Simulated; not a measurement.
According to DFT-PBEsol with PAW potentials, SiC in the wurtzite structure (P6_3mc) relaxes to a = 3.076 Å, c = 5.048 Å. Si has 4 nearest neighbours from 1.88 Å (tetrahedral); C has 4 nearest neighbours from 1.88 Å (tetrahedral). Its formation energy from the elements is -0.26 eV/atom, with no fitted shifts.

The Kohn–Sham gap is 2.12 eV (indirect). The valence maximum lies at Γ and the conduction minimum at K (2 equivalent valleys). HSE06 on the same cell gives 3.16 eV. The electron mass is 0.26, 0.43, 0.43 mₑ (principal values).

The bulk modulus is 222 GPa. The relaxed-ion elastic constants in GPa are C11 = 503, C12 = 111, C13 = 57.5, C33 = 544, C44 = 150. The elastic constants imply a Debye temperature near 1140 K. Perturbation theory gives ε∞ = 7.02 (xx = yy), 7.39 (zz). Born charges are Si +2.75, C -2.75 e.

Measured, for comparison: gap (eV) 3.33 [temperature not stated; as given in Daiki Deguchi, Kazunori Sato, Hiori Kino et al., Japanese Journal of Applied Physics (2016), arXiv:1512.06930] against 2.12; HSE06 3.16; a (Å) 3.076 [room temperature; as given in Beate Paulus, Fa-Jian Shi, Hermann Stoll, Journal of Physics Condensed Matter (1997), arXiv:cond-mat/9701136] against 3.076; c (Å) 5.048 [room temperature; as given in Beate Paulus, Fa-Jian Shi, Hermann Stoll, Journal of Physics Condensed Matter (1997), arXiv:cond-mat/9701136] against 5.048. The calculation is for a static lattice.

The PBEsol relaxation kept the symmetry of its start. The references are the lowest solids computed at this level, not always the standard phases.

Potentials: the later of the program's two PAW sets.
